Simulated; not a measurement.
**LiB+ (doublet): one geometry, many settings at distance B1–Li2 = 3.047 Å**

What do other methods and options give for LiB+ (doublet) at this geometry, and how long do they take?

Program: an electronic-structure code, Gaussian basis. Level of theory: the settings change from run to run. These are calculated values, not measurements.

37 further runs of the same task are left out: 13 for a known fault of the program, 22 that didn't finish, 2 set aside as unsound or not needed. Runs told in other sessions of the task aren't counted.

## 1. What is computed

The geometry derives from a PBE0/def2-TZVP stationary point (not a proven minimum). One bond is set to the value named and the two fragments are kept rigid.

2 atoms, charge 1, spin multiplicity 2.

Atoms are counted from 1 here; the program's logs count them from 0.

No contacts short enough for the rule that draws bonds.

## 2. MRCISD+Q(3,3)/def2-SVP

Contents of in.yaml:

```yaml
crystal:
  periodic: [false, false, false]
  atoms:
    - {symbol: B, position_ang: [0.000000, 0.000000, 0.000000]}
    - {symbol: Li, position_ang: [0.000000, 0.000000, 3.047000]}
basis:
  gaussian: {orbitals: def2-SVP}
total_charge: 1
magnetization: {spin_polarized: false, initial_magnetization: 1}
correlation: {method: fic_mrcisd_q, electrons: outside_noble_gas, active_space: {window: {electrons: 3, orbitals: 3}}}
```

Run with:

```sh
dft run in.yaml --threads 1 --pin off --events-out ev --progress --plain --max-ram 2393MiB
```

The program printed, shortened:

```text
Functional definition: HF
  name "HF"
  cite "Fock, Z. Phys. 61, 126 (1930) doi:10.1007/BF01340294"
  parent pbe
[...]
273 factors; integrals over basis functions are off by at most 2.2e-4 eV
[...]
mean field -864.06361820 eV, -31.7537522855 hartree, gradient 9.3e-6 eV, S^2 0.750000; 7 other end points of the search recorded, 0 dependent functions left out
reference -864.06361820 eV, -31.7537522855 hartree; 4, 3 occupied and 19, 20 virtual orbitals, 273 factors
state -864.53761379 eV, -31.7711713023 hartree
contracted CI cycle   1: correlation 0.00000000 eV, 0.0000000000 hartree, residual 6.17e0 eV
contracted CI cycle   2: correlation -1.00242563 eV, -0.0368384623 hartree, residual 1.64e0 eV
contracted CI cycle   3: correlation -1.10495020 eV, -0.0406061708 hartree, residual 7.03e-1 eV
contracted CI cycle   4: correlation -1.12067829 eV, -0.0411841677 hartree, residual 1.91e-1 eV
contracted CI cycle   5: correlation -1.12186368 eV, -0.0412277298 hartree, residual 5.89e-2 eV
contracted CI cycle   6: correlation -1.12200669 eV, -0.0412329852 hartree, residual 3.22e-2 eV
contracted CI cycle   7: correlation -1.12205133 eV, -0.0412346258 hartree, residual 1.56e-2 eV
contracted CI cycle   8: correlation -1.12205844 eV, -0.0412348871 hartree, residual 5.40e-3 eV
contracted CI cycle   9: correlation -1.12205936 eV, -0.0412349209 hartree, residual 1.61e-3 eV
contracted CI cycle  10: correlation -1.12205945 eV, -0.0412349241 hartree, residual 5.72e-4 eV
state -864.53761379 eV, -31.7711713023 hartree; corrected -865.70963073 eV, -31.8142421301 hartree
Total energy: -865.70963073 eV, -31.8142421301 hartree
```

Wall time 0.69 s (1 thread of Arm Neoverse N1, shared host).

From the report: 4 determinants; active occupations 1.94, 1.00, 0.07.

## 3. CCSDT(Q)/B on UHF/STO-3G

Contents of in.yaml:

```yaml
crystal:
  periodic: [false, false, false]
  atoms:
    - {symbol: B, position_ang: [0.000000, 0.000000, 0.000000]}
    - {symbol: Li, position_ang: [0.000000, 0.000000, 3.047000]}
basis:
  gaussian: {orbitals: STO-3G}
total_charge: 1
magnetization: {spin_polarized: true, initial_magnetization: 1}
correlation: {method: ccsdt_q_b, electrons: all}
output: {forces: true}
```

The command is unchanged.

The program printed, shortened:

```text
Functional definition: HF
  name "HF"
  cite "Fock, Z. Phys. 61, 126 (1930) doi:10.1007/BF01340294"
  parent pbe
[...]
146 factors; integrals over basis functions are off by at most 8.7e-8 eV
[...]
mean field -853.27165168 eV, -31.3571548310 hartree, gradient 1.8e-6 eV, S^2 0.767567; 5 other end points of the search recorded, 0 dependent functions left out
determinant -853.27165168 eV, -31.3571548310 hartree, with singles and doubles -854.44799119 eV, -31.4003845108 hartree
determinant -852.21579761 eV, -31.3183529097 hartree, with singles and doubles -853.17480342 eV, -31.3535957232 hartree
reference -853.27165168 eV, -31.3571548310 hartree; 4, 3 occupied and 6, 7 virtual orbitals, 146 factors
second order -0.58325779 eV of doubles, -0.00000000 eV of singles
cycle   1  -0.86156459 eV  change   -2.8e-1 eV  update   6.6e-2
[...]
cycle  16  -1.18848900 eV  change   -3.2e-7 eV  update   1.8e-7
perturbative correction -0.00006013 eV, -0.0000022096 hartree
[...]
Total energy: -854.46020081 eV, -31.4008332057 hartree
Atom 0 at     0.000000     0.000000     0.000000 Å, force    -0.000000    -0.000000     1.136200 eV/Å
Atom 1 at     0.000000     0.000000     3.047000 Å, force    -0.000000     0.000000    -1.136200 eV/Å
Dipole moment:     0.000000    -0.000000     0.912548 e Å
```

Run time: 7 s. Hardware: 1 thread of Arm Neoverse N1, shared host.

From the report: ⟨S²⟩ of the determinant 0.768 (pure doublet: 0.75); correlation -1.1885 eV; T1 0.025; largest double amplitude 0.14.

## 4. CASCI(3,5)/def2-SVPD

Contents of in.yaml:

```yaml
crystal:
  periodic: [false, false, false]
  atoms:
    - {symbol: B, position_ang: [0.000000, 0.000000, 0.000000]}
    - {symbol: Li, position_ang: [0.000000, 0.000000, 3.047000]}
basis:
  gaussian: {orbitals: def2-SVPD}
total_charge: 1
magnetization: {spin_polarized: false, initial_magnetization: 1}
correlation: {active_space: {window: {electrons: 3, orbitals: 5}, fixed_orbitals: true}}
output: {forces: true}
```

Launched as before.

The program printed, shortened:

```text
Functional definition: HF
  name "HF"
  cite "Fock, Z. Phys. 61, 126 (1930) doi:10.1007/BF01340294"
  parent pbe
[...]
366 factors; integrals over basis functions are off by at most 1.4e-4 eV
[...]
mean field -864.09356987 eV, -31.7548529890 hartree, gradient 8.1e-6 eV, S^2 0.750000; 8 other end points of the search recorded, 0 dependent functions left out
reference -864.09356987 eV, -31.7548529890 hartree; 4, 3 occupied and 28, 29 virtual orbitals, 366 factors
state -864.22246352 eV, -31.7595897434 hartree
[...]
Total energy: -864.22246352 eV, -31.7595897434 hartree
Atom 0 at     0.000000     0.000000     0.000000 Å, force    -0.000000    -0.000000     0.647108 eV/Å
Atom 1 at     0.000000     0.000000     3.047000 Å, force    -0.000000     0.000000    -0.647108 eV/Å
Dipole moment:    -0.000000    -0.000000     1.940499 e Å
```

Wall time 0.39 s (1 thread of Arm Neoverse N1, shared host).

From the report: 15 determinants; active occupations 1.99, 1.00, 0.01, 0.01, 0.00.

## 5. MRCISD+Q(relaxed)(5,6)/cc-pVDZ

Contents of in.yaml:

```yaml
crystal:
  periodic: [false, false, false]
  atoms:
    - {symbol: B, position_ang: [0.000000, 0.000000, 0.000000]}
    - {symbol: Li, position_ang: [0.000000, 0.000000, 3.047000]}
basis:
  gaussian: {orbitals: cc-pVDZ}
total_charge: 1
magnetization: {spin_polarized: false, initial_magnetization: 1}
correlation: {method: fic_mrcisd_q_relaxed, electrons: valence, active_space: {window: {electrons: 5, orbitals: 6}}}
```

Launched as before.

The program printed, shortened:

```text
Functional definition: HF
  name "HF"
  cite "Fock, Z. Phys. 61, 126 (1930) doi:10.1007/BF01340294"
  parent pbe
[...]
263 factors; integrals over basis functions are off by at most 5.6e-4 eV
[...]
mean field -864.97517814 eV, -31.7872514955 hartree, gradient 4.0e-6 eV, S^2 0.750000; 8 other end points of the search recorded, 0 dependent functions left out
reference -864.97517814 eV, -31.7872514955 hartree; 4, 3 occupied and 24, 25 virtual orbitals, 263 factors
state -866.08761203 eV, -31.8281326868 hartree
contracted CI cycle   1: correlation -0.00000000 eV, -0.0000000000 hartree, residual 4.59e0 eV
contracted CI cycle   2: correlation -0.55444730 eV, -0.0203755623 hartree, residual 1.11e0 eV
contracted CI cycle   3: correlation -0.58812061 eV, -0.0216130336 hartree, residual 3.97e-1 eV
contracted CI cycle   4: correlation -0.59302122 eV, -0.0217931277 hartree, residual 1.90e-1 eV
contracted CI cycle   5: correlation -0.59397238 eV, -0.0218280825 hartree, residual 7.89e-2 eV
contracted CI cycle   6: correlation -0.59419526 eV, -0.0218362729 hartree, residual 3.01e-2 eV
contracted CI cycle   7: correlation -0.59422794 eV, -0.0218374740 hartree, residual 1.42e-2 eV
contracted CI cycle   8: correlation -0.59423406 eV, -0.0218376990 hartree, residual 5.31e-3 eV
contracted CI cycle   9: correlation -0.59423501 eV, -0.0218377337 hartree, residual 2.19e-3 eV
contracted CI cycle  10: correlation -0.59423519 eV, -0.0218377404 hartree, residual 9.98e-4 eV
state -866.08761203 eV, -31.8281326868 hartree; corrected -866.69307002 eV, -31.8503828577 hartree
Total energy: -866.69307002 eV, -31.8503828577 hartree
```

Run time: 1.8 s. Hardware: 1 thread of Arm Neoverse N1, shared host.

From the report: 76 determinants; active occupations 2.00, 1.89, 1.00, 0.05, 0.05, 0.01.

## 6. BCCD/def2-SVPD

Contents of in.yaml:

```yaml
crystal:
  periodic: [false, false, false]
  atoms:
    - {symbol: B, position_ang: [0.000000, 0.000000, 0.000000]}
    - {symbol: Li, position_ang: [0.000000, 0.000000, 3.047000]}
basis:
  gaussian: {orbitals: def2-SVPD, fitting: {mean_field: def2-universal-jkfit}}
total_charge: 1
magnetization: {spin_polarized: true, initial_magnetization: 1}
hamiltonian: {xc: {name: B3LYP}}
correlation: {method: bccd, electrons: all}
scf: {omitted_lower_state_checks: [cluster_reference]}
```

Launched as before.

The program printed, shortened:

```text
Functional definition: B3LYP
  name "B3LYP"
  cite "Stephens, Devlin, Chabalowski & Frisch, J. Phys. Chem. 98, 11623 (1994) doi:10.1021/j100096a001"
  cite "Becke, Phys. Rev. A 38, 3098 (1988) doi:10.1103/PhysRevA.38.3098"
  cite "Lee, Yang & Parr, Phys. Rev. B 37, 785 (1988) doi:10.1103/PhysRevB.37.785"
  cite "Vosko, Wilk & Nusair, Can. J. Phys. 58, 1200 (1980) doi:10.1139/p80-159"
[...]
126 factors; integrals over basis functions are off by at most 1.7e-1 eV
[...]
mean field -869.19296732 eV, -31.9422523889 hartree, gradient 7.7e-6 eV, S^2 0.752893; 2 other end points of the search recorded, 0 dependent functions left out
reference -864.10092537 eV, -31.7551232986 hartree; 4, 3 occupied and 28, 29 virtual orbitals, 126 factors
second order -1.12947664 eV of doubles, -0.05714076 eV of singles
cycle   1  -1.51344164 eV  change   -3.3e-1 eV  update   6.1e-2
[...]
cycle  11  -1.74907775 eV  change   -3.3e-7 eV  update   3.1e-6
Total energy: -865.85000311 eV, -31.8194007203 hartree
Checks for a lower state left out: cluster_reference
```

Run time: 1.4 s. Hardware: 1 thread of Arm Neoverse N1, shared host.

From the report: ⟨S²⟩ of the determinant 0.753 (pure doublet: 0.75); correlation -1.7491 eV; largest double amplitude 0.08.

## 7. CCSDT on UHF/6-31++G**

Contents of in.yaml:

```yaml
crystal:
  periodic: [false, false, false]
  atoms:
    - {symbol: B, position_ang: [0.000000, 0.000000, 0.000000]}
    - {symbol: Li, position_ang: [0.000000, 0.000000, 3.047000]}
basis:
  gaussian: {orbitals: "6-31++G**"}
total_charge: 1
magnetization: {spin_polarized: true, initial_magnetization: 1}
correlation: {method: ccsdt, electrons: valence, diis_vectors: 4}
```

The command is unchanged.

The program printed, shortened:

```text
Functional definition: HF
  name "HF"
  cite "Fock, Z. Phys. 61, 126 (1930) doi:10.1007/BF01340294"
  parent pbe
[...]
593 factors; integrals over basis functions are off by at most 2.0e-7 eV
[...]
mean field -864.98007916 eV, -31.7874316045 hartree, gradient 1.0e-6 eV, S^2 0.758614; 7 other end points of the search recorded, 0 dependent functions left out
determinant -864.98007916 eV, -31.7874316045 hartree, with singles and doubles -866.56447955 eV, -31.8456572451 hartree
determinant -864.38728813 eV, -31.7656469360 hartree, with singles and doubles -865.93359981 eV, -31.8224728421 hartree
1 core orbitals not correlated: weight in the atoms' cores, before any rotation towards them, 1.000 or more for the frozen orbitals, at most 0.000 for the correlated occupied ones
reference -864.98007916 eV, -31.7874316045 hartree; 3, 2 occupied and 34, 35 virtual orbitals, 593 factors
second order -1.00791010 eV of doubles, -0.00000000 eV of singles
cycle   1  -1.30901080 eV  change   -3.0e-1 eV  update   6.0e-2
[...]
cycle  17  -1.58202252 eV  change   -9.6e-8 eV  update   3.5e-7
Total energy: -866.56210168 eV, -31.8455698598 hartree
```

Wall time 4.5 s (1 thread of Arm Neoverse N1, shared host).

From the report: ⟨S²⟩ of the determinant 0.759 (pure doublet: 0.75); correlation -1.5820 eV; T1 0.016; largest double amplitude 0.07.

## 8. MRCISD+Q(relaxed)(3,2)/def2-SVPD

Contents of in.yaml:

```yaml
crystal:
  periodic: [false, false, false]
  atoms:
    - {symbol: B, position_ang: [0.000000, 0.000000, 0.000000]}
    - {symbol: Li, position_ang: [0.000000, 0.000000, 3.047000]}
basis:
  gaussian: {orbitals: def2-SVPD, fitting: {mean_field: def2-universal-jkfit}}
total_charge: 1
magnetization: {spin_polarized: false, initial_magnetization: 1}
correlation: {method: fic_mrcisd_q_relaxed, electrons: outside_noble_gas, active_space: {window: {electrons: 3, orbitals: 2}}}
```

The command is unchanged.

The program printed, shortened:

```text
Functional definition: HF
  name "HF"
  cite "Fock, Z. Phys. 61, 126 (1930) doi:10.1007/BF01340294"
  parent pbe
[...]
126 factors; integrals over basis functions are off by at most 1.7e-1 eV
[...]
mean field -864.09363852 eV, -31.7548555119 hartree, gradient 1.5e-6 eV, S^2 0.750000; 8 other end points of the search recorded, 0 dependent functions left out
reference -864.09363852 eV, -31.7548555119 hartree; 4, 3 occupied and 28, 29 virtual orbitals, 126 factors
state -864.09363852 eV, -31.7548555119 hartree
contracted CI cycle   1: correlation 0.00000000 eV, 0.0000000000 hartree, residual 7.18e0 eV
contracted CI cycle   2: correlation -1.46445799 eV, -0.0538178384 hartree, residual 2.11e0 eV
contracted CI cycle   3: correlation -1.61852418 eV, -0.0594796664 hartree, residual 9.51e-1 eV
contracted CI cycle   4: correlation -1.64938375 eV, -0.0606137349 hartree, residual 3.51e-1 eV
contracted CI cycle   5: correlation -1.65370262 eV, -0.0607724503 hartree, residual 1.07e-1 eV
contracted CI cycle   6: correlation -1.65422084 eV, -0.0607914948 hartree, residual 4.75e-2 eV
contracted CI cycle   7: correlation -1.65432999 eV, -0.0607955057 hartree, residual 2.36e-2 eV
contracted CI cycle   8: correlation -1.65435091 eV, -0.0607962748 hartree, residual 9.19e-3 eV
contracted CI cycle   9: correlation -1.65435343 eV, -0.0607963672 hartree, residual 2.89e-3 eV
contracted CI cycle  10: correlation -1.65435374 eV, -0.0607963786 hartree, residual 1.11e-3 eV
contracted CI cycle  11: correlation -1.65435379 eV, -0.0607963803 hartree, residual 4.68e-4 eV
state -864.09363852 eV, -31.7548555119 hartree; corrected -865.87203927 eV, -31.8202105340 hartree
Total energy: -865.87203927 eV, -31.8202105340 hartree
```

Run time: 0.36 s. Hardware: 1 thread of Arm Neoverse N1, shared host.

From the report: 2 determinants; active occupations 2.00, 1.00.

## 9. CASCI(1,4)/6-31G

Contents of in.yaml:

```yaml
crystal:
  periodic: [false, false, false]
  atoms:
    - {symbol: B, position_ang: [0.000000, 0.000000, 0.000000]}
    - {symbol: Li, position_ang: [0.000000, 0.000000, 3.047000]}
basis:
  gaussian: {orbitals: 6-31G}
total_charge: 1
magnetization: {spin_polarized: false, initial_magnetization: 1}
hamiltonian: {pseudopotentials: {relativity: scalar}}
correlation: {active_space: {window: {electrons: 1, orbitals: 4}, fixed_orbitals: true}}
scf: {lower_state_search: off}
output: {forces: true}
```

Same command.

The program printed, shortened:

```text
Functional definition: HF
  name "HF"
  cite "Fock, Z. Phys. 61, 126 (1930) doi:10.1007/BF01340294"
  parent pbe
[...]
252 factors; integrals over basis functions are off by at most 1.2e-4 eV
[...]
mean field -865.04683048 eV, -31.7898846703 hartree, gradient 1.2e-6 eV, S^2 0.750000; 0 other end points of the search recorded, 0 dependent functions left out
reference -865.04683048 eV, -31.7898846703 hartree; 4, 3 occupied and 14, 15 virtual orbitals, 252 factors
state -865.04683048 eV, -31.7898846703 hartree
[...]
Total energy: -865.04683048 eV, -31.7898846703 hartree
Relativity: scalar
Atom 0 at     0.000000     0.000000     0.000000 Å, force    -0.000000     0.000000     0.430763 eV/Å
Atom 1 at     0.000000     0.000000     3.047000 Å, force     0.000000    -0.000000    -0.430763 eV/Å
Dipole moment:     0.000000     0.000000     1.442229 e Å
Checks for a lower state left out: starts, cluster_reference, orbital_swaps, neighbouring_geometries, increment
```

It took 0.21 s on 1 thread of Arm Neoverse N1, shared host.

From the report: 2 determinants; active occupations 1.00, 0.00, 0.00, 0.00. With so small a space the active step adds no correlation: the energy is the mean field's.

## 10. CCSDT on ROHF/def2-mTZVP

Contents of in.yaml:

```yaml
crystal:
  periodic: [false, false, false]
  atoms:
    - {symbol: B, position_ang: [0.000000, 0.000000, 0.000000]}
    - {symbol: Li, position_ang: [0.000000, 0.000000, 3.047000]}
basis:
  gaussian: {orbitals: def2-mTZVP}
total_charge: 1
magnetization: {spin_polarized: false, initial_magnetization: 1}
correlation: {method: ccsdt, electrons: outside_noble_gas}
output: {forces: true}
```

The command is unchanged.

The program printed, shortened:

```text
Functional definition: HF
  name "HF"
  cite "Fock, Z. Phys. 61, 126 (1930) doi:10.1007/BF01340294"
  parent pbe
[...]
432 factors; integrals over basis functions are off by at most 1.3e-7 eV
[...]
mean field -865.01132246 eV, -31.7885797747 hartree, gradient 3.3e-6 eV, S^2 0.750000; 7 other end points of the search recorded, 0 dependent functions left out
[...]
determinant -865.01132246 eV, -31.7885797747 hartree, with singles and doubles -866.60398844 eV, -31.8471091701 hartree
determinant -864.40588618 eV, -31.7663304016 hartree, with singles and doubles -866.01509129 eV, -31.8254675988 hartree
2 core orbitals not correlated: weight in the atoms' cores, before any rotation towards them, 1.000 or more for the frozen orbitals, at most 0.000 for the correlated occupied ones
reference -865.01132246 eV, -31.7885797747 hartree; 2, 1 occupied and 23, 24 virtual orbitals, 432 factors
second order -0.98679598 eV of doubles, -0.04573608 eV of singles
cycle   1  -1.32722619 eV  change   -2.9e-1 eV  update   5.9e-2
[...]
cycle  15  -1.58883514 eV  change   -8.8e-8 eV  update   1.4e-7
[...]
Total energy: -866.60015760 eV, -31.8469683891 hartree
Atom 0 at     0.000000     0.000000     0.000000 Å, force     0.000000     0.000000     0.404567 eV/Å
Atom 1 at     0.000000     0.000000     3.047000 Å, force    -0.000000    -0.000000    -0.404567 eV/Å
Dipole moment:    -0.000000    -0.000000     1.461386 e Å
```

Run time: 3.8 s. Hardware: 1 thread of Arm Neoverse N1, shared host.

From the report: correlation -1.5888 eV; T1 0.028; largest double amplitude 0.11.

## 11. All runs side by side

```tsv
level	correlated	functions	energy (eV)	time
MRCISD+Q(3,3)/def2-SVP	outside noble gas	23	-865.7096	0.69 s
CCSDT(Q)/B on UHF/STO-3G	all	10	-854.4602	7 s
CASCI(3,5)/def2-SVPD		32	-864.2225	0.39 s
MRCISD+Q(relaxed)(5,6)/cc-pVDZ	valence	28	-866.6931	1.8 s
BCCD/def2-SVPD (on B3LYP orbitals)	all	32	-865.8500	1.4 s
CCSDT on UHF/6-31++G**	valence	38	-866.5621	4.5 s
MRCISD+Q(relaxed)(3,2)/def2-SVPD	outside noble gas	32	-865.8720	0.36 s
CASCI(1,4)/6-31G (relativity set)		18	-865.0468	0.21 s
CCSDT on ROHF/def2-mTZVP	outside noble gas	27	-866.6002	3.8 s
```

## 12. Results

| quantity | value |
| --- | --- |
| runs | 9 |
| quickest | CASCI(1,4)/6-31G (relativity set), 0.21 s |
| slowest | CCSDT(Q)/B on UHF/STO-3G, 7 s |

In words: Total energies in different bases, with other cores or another treatment of relativity can't be set against each other. CCSDT(Q)/B on UHF/STO-3G took 33 times as long as CASCI(1,4)/6-31G (relativity set); the jobs differ in more than the method.
